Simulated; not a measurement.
**P₂+ (doublet): one geometry, many settings at distance P1–P2 = 1.966 Å**

Aim: run P₂+ (doublet) at one geometry under a spread of methods and options, and see what each costs and gives.

Method: the settings change from run to run; program: unnamed code, Gaussian basis.

36 further runs of the same task are left out: 8 for a known fault of the program, 23 that didn't finish, 5 set aside as unsound or not needed. Runs told in other sessions of the task aren't counted.

### Step 1. What is computed

The geometry derives from a PBE0/def2-TZVP stationary point (not a proven minimum). One bond is set to the value named and the two fragments are kept rigid.

2 atoms, charge 1, spin multiplicity 2.

Atoms are counted from 1 here; the program's logs count them from 0.

Bond lengths: P1–P2 1.966 Å.

### Step 2. CISD/6-31G

The input, in.yaml:

```yaml
crystal:
  periodic: [false, false, false]
  atoms:
    - {symbol: P, position_ang: [0.000000, 0.000000, 0.000000]}
    - {symbol: P, position_ang: [0.000000, 0.000000, 1.965600]}
basis:
  gaussian: {orbitals: 6-31G}
total_charge: 1
magnetization: {spin_polarized: false, initial_magnetization: 1}
hamiltonian: {pseudopotentials: {relativity: scalar}}
correlation: {active_space: {ras: {orbitals: [4, 1, 11], electrons: 9, max_holes: 2, max_particles: 2}, fixed_orbitals: true}}
scf: {lower_state_search: full}
output: {forces: true}
```

On the command line:

```console
> dft run in.yaml --threads 1 --pin off --events-out ev --progress --plain --max-ram 2393MiB
```

Standard output, cut to the lines that bear on the results:

```text
Functional definition: HF
  name "HF"
  cite "Fock, Z. Phys. 61, 126 (1930) doi:10.1007/BF01340294"
  parent pbe
[...]
286 factors; integrals over basis functions are off by at most 1.4e-4 eV
[...]
a density is far from that of the atoms, so the factors are made again for it
298 factors; integrals over basis functions are off by at most 2.4e-5 eV
[...]
mean field -18570.83642175 eV, -682.4656507342 hartree, gradient 2.7e-6 eV, S^2 0.750000; 16 other end points of the search recorded, 0 dependent functions left out
reference -18570.83642175 eV, -682.4656507342 hartree; 15, 14 occupied and 11, 12 virtual orbitals, 298 factors
state -18573.96165062 eV, -682.5805007769 hartree
[...]
Total energy: -18573.96165062 eV, -682.5805007769 hartree
Relativity: scalar
Atom 0 at     0.000000     0.000000     0.000000 Å, force     0.000000    -0.000000    -3.986129 eV/Å
Atom 1 at     0.000000     0.000000     1.965600 Å, force    -0.000000     0.000000     3.986129 eV/Å
Dipole moment:    -0.000000     0.000000    -0.000000 e Å
```

Wall time 1.3 s (1 thread of Arm Neoverse V1, shared host).

From the report: 768 determinants.

### Step 3. BCCD on ROHF/6-31G

The input, in.yaml:

```yaml
crystal:
  periodic: [false, false, false]
  atoms:
    - {symbol: P, position_ang: [0.000000, 0.000000, 0.000000]}
    - {symbol: P, position_ang: [0.000000, 0.000000, 1.965600]}
basis:
  gaussian: {orbitals: 6-31G}
total_charge: 1
magnetization: {spin_polarized: false, initial_magnetization: 1}
hamiltonian: {pseudopotentials: {relativity: none}}
correlation: {method: bccd, electrons: outside_noble_gas, diis_vectors: 1}
```

Launched as before.

Standard output, cut to the lines that bear on the results:

```text
Functional definition: HF
  name "HF"
  cite "Fock, Z. Phys. 61, 126 (1930) doi:10.1007/BF01340294"
  parent pbe
[...]
280 factors; integrals over basis functions are off by at most 1.5e-4 eV
[...]
a density is far from that of the atoms, so the factors are made again for it
294 factors; integrals over basis functions are off by at most 2.3e-5 eV
[...]
mean field -18530.95301610 eV, -680.9999626107 hartree, gradient 3.1e-6 eV, S^2 0.750000; 13 other end points of the search recorded, 0 dependent functions left out
[...]
determinant -18530.95301610 eV, -680.9999626107 hartree, with singles and doubles -18534.29399447 eV, -681.1227413012 hartree
determinant -18530.25309698 eV, -680.9742410574 hartree, with singles and doubles -18534.60427370 eV, -681.1341438524 hartree
determinant -18527.53478898 eV, -680.8743450808 hartree, with singles and doubles -18530.02665725 eV, -680.9659195509 hartree
determinant -18530.95301610 eV, -680.9999626107 hartree, with singles and doubles -18534.29402811 eV, -681.1227425373 hartree
determinant -18530.25309698 eV, -680.9742410574 hartree, with singles and doubles -18534.60567581 eV, -681.1341953791 hartree
unrestricted determinant -18531.48919636 eV, -681.0196668716 hartree, S^2 2.0052
10 core orbitals not correlated: weight in the atoms' cores, before any rotation towards them, 1.000 or more for the frozen orbitals, at most 0.000 for the correlated occupied ones
reference -18530.25309698 eV, -680.9742410574 hartree; 5, 4 occupied and 11, 12 virtual orbitals, 294 factors
second order -4.40675625 eV of doubles, -0.11782631 eV of singles
cycle   1  -4.33672372 eV  change    1.6e-2 eV  update   4.9e-3
[...]
cycle  13  -4.34589203 eV  change    1.6e-6 eV  update   1.1e-6
WARN: the results are in doubt because among natural orbitals full CI differs from the method by -0.177 eV
Total energy: -18534.59898902 eV, -681.1339496439 hartree
In doubt: among natural orbitals full CI differs from the method by -0.177 eV
```

Run time: 2.3 s. Hardware: 1 thread of Arm Neoverse V1, shared host.

From the report: correlation -4.3459 eV; largest double amplitude 0.18. Mind the lines of doubt at the end of the log.

### Step 4. CCSDT/6-31G

The input, in.yaml:

```yaml
crystal:
  periodic: [false, false, false]
  atoms:
    - {symbol: P, position_ang: [0.000000, 0.000000, 0.000000]}
    - {symbol: P, position_ang: [0.000000, 0.000000, 1.965600]}
basis:
  gaussian: {orbitals: 6-31G, fitting: {mean_field: def2-universal-jkfit}}
total_charge: 1
magnetization: {spin_polarized: true, initial_magnetization: 1}
hamiltonian: {xc: {name: PBE0}}
correlation: {method: ccsdt, electrons: outside_noble_gas}
scf: {lower_state_search: off}
```

Same command.

Standard output, cut to the lines that bear on the results:

```text
Functional definition: PBE0
  name "PBE0"
  cite "Adamo & Barone, J. Chem. Phys. 110, 6158 (1999) doi:10.1063/1.478522"
  cite "Perdew, Burke & Ernzerhof, Phys. Rev. Lett. 77, 3865 (1996) doi:10.1103/PhysRevLett.77.3865"
  parent pbe
[...]
256 factors; integrals over basis functions are off by at most 1.5e-3 eV
[...]
mean field -18556.76709803 eV, -681.9486126242 hartree, gradient 2.5e-7 eV, S^2 0.750407; 0 other end points of the search recorded, 0 dependent functions left out
10 core orbitals not correlated: weight in the atoms' cores, before any rotation towards them, 1.000 or more for the frozen orbitals, at most 0.000 for the correlated occupied ones
reference -18530.76024017 eV, -680.9928782260 hartree; 5, 4 occupied and 11, 12 virtual orbitals, 256 factors
second order -3.24948279 eV of doubles, -0.12375155 eV of singles
cycle   1  -3.27857337 eV  change    8.7e-2 eV  update   7.8e-2
[...]
cycle  14  -3.59549274 eV  change   -3.3e-8 eV  update   5.5e-7
Total energy: -18534.35573291 eV, -681.1250101469 hartree
Checks for a lower state left out: stability, starts, cluster_reference, orbital_swaps, neighbouring_geometries, increment
```

It took 1.3 s on 1 thread of Arm Neoverse V1, shared host.

From the report: ⟨S²⟩ of the determinant 0.750 (pure doublet: 0.75); correlation -3.5955 eV; T1 0.013; largest double amplitude 0.18. The orbitals are Kohn-Sham ones, so correlation energy and T1 don't compare with those on Hartree-Fock orbitals.

### Step 5. NEVPT2(3,6)/6-31G

The input, in.yaml:

```yaml
crystal:
  periodic: [false, false, false]
  atoms:
    - {symbol: P, position_ang: [0.000000, 0.000000, 0.000000]}
    - {symbol: P, position_ang: [0.000000, 0.000000, 1.965600]}
basis:
  gaussian: {orbitals: 6-31G, point_charges: [{charge: -0.50, position_ang: [2.678, -0.244, 0.845]}]}
total_charge: 1
magnetization: {spin_polarized: false, initial_magnetization: 1}
correlation: {method: sc_nevpt2, electrons: all, active_space: {window: {electrons: 3, orbitals: 6}, states: [{multiplicity: 2, weights: [0.5, 1, 0.5]}, {multiplicity: 4, weights: [1]}]}}
scf: {lower_state_search: light}
output: {forces: true}
```

Launched as before.

Standard output, cut to the lines that bear on the results:

```text
Functional definition: HF
  name "HF"
  cite "Fock, Z. Phys. 61, 126 (1930) doi:10.1007/BF01340294"
  parent pbe
[...]
490 factors; integrals over basis functions are off by at most 3.1e-8 eV
[...]
mean field -18533.80831425 eV, -681.1048928821 hartree, gradient 1.1e-6 eV, S^2 0.750000; 10 other end points of the search recorded, 0 dependent functions left out
reference -18533.80831425 eV, -681.1048928821 hartree; 15, 14 occupied and 11, 12 virtual orbitals, 490 factors
state -18535.12834412 eV, -681.1534030853 hartree
state -18534.86441478 eV, -681.1437038607 hartree
state -18532.04369530 eV, -681.0400443317 hartree
state -18535.12834412 eV, -681.1534030853 hartree; corrected -18537.00299047 eV, -681.2222950679 hartree
state -18534.86441478 eV, -681.1437038607 hartree; corrected -18536.71415110 eV, -681.2116804169 hartree
state -18532.04369530 eV, -681.0400443317 hartree; corrected -18533.78552800 eV, -681.1040555029 hartree
state -18532.71837253 eV, -681.0648382626 hartree
state -18532.71837253 eV, -681.0648382626 hartree; corrected -18534.42542060 eV, -681.1275711223 hartree
[...]
WARN: the results are in doubt because close orbitals or states may skew the forces
Total energy: -18535.51127698 eV, -681.1674756082 hartree
Atom 0 at     0.000000     0.000000     0.000000 Å, force     0.581302    -0.052964    -6.784369 eV/Å
Atom 1 at     0.000000     0.000000     1.965600 Å, force     0.517247    -0.047128     6.751349 eV/Å
Dipole moment:     0.205239    -0.018700    -0.018267 e Å
In doubt: close orbitals or states may skew the forces
```

Wall time 2.2 s (1 thread of Arm Neoverse V1, shared host).

From the report: 90 determinants; active occupations (of the averaged states) 1.23, 1.18, 0.48, 0.11, 0.00, 0.00. Mind the lines of doubt at the end of the log.

### Step 6. CASSCF(1,3)/def2-SVP

The input, in.yaml:

```yaml
crystal:
  periodic: [false, false, false]
  atoms:
    - {symbol: P, position_ang: [0.000000, 0.000000, 0.000000]}
    - {symbol: P, position_ang: [0.000000, 0.000000, 1.965600]}
basis:
  gaussian: {orbitals: def2-SVP}
total_charge: 1
magnetization: {spin_polarized: false, initial_magnetization: 1}
hamiltonian: {pseudopotentials: {relativity: scalar}}
correlation: {active_space: {window: {electrons: 1, orbitals: 3}, states: [{multiplicity: 2, weights: [1, 1, 0.5]}]}}
```

The command is unchanged.

Standard output:

```text
Functional definition: HF
  name "HF"
  cite "Fock, Z. Phys. 61, 126 (1930) doi:10.1007/BF01340294"
  parent pbe
  exchange = exact_x
  correlation = 0
518 factors; integrals over basis functions are off by at most 1.5e-7 eV
mean field evaluation 1: about -18566.5952 eV, gradient 7.6e0 eV
mean field evaluation 2: about -18566.5992 eV, gradient 7.6e0 eV
mean field evaluation 4: about -18566.9082 eV, gradient 5.6e-1 eV
mean field evaluation 8: about -18566.9123 eV, gradient 2.8e-6 eV
mean field evaluation 16: about -18568.0910 eV, gradient 2.8e-1 eV
mean field evaluation 32: about -18566.9123 eV, gradient 1.0e-6 eV
mean field -18568.09691727 eV, -682.3649758015 hartree, gradient 1.3e-6 eV, S^2 0.750000; 9 other end points of the search recorded, 0 dependent functions left out
reference -18568.09691727 eV, -682.3649758015 hartree; 15, 14 occupied and 21, 22 virtual orbitals, 518 factors
state -18568.06316157 eV, -682.3637353024 hartree
state -18564.31581814 eV, -682.2260229716 hartree
state -18563.45706310 eV, -682.1944643057 hartree
Total energy: -18565.64300450 eV, -682.2747961707 hartree
Relativity: scalar
```

Wall time 0.96 s (1 thread of Arm Neoverse V1, shared host).

From the report: 3 determinants; active occupations (of the averaged states) 0.40, 0.40, 0.20.

[end of part 1 of 2]
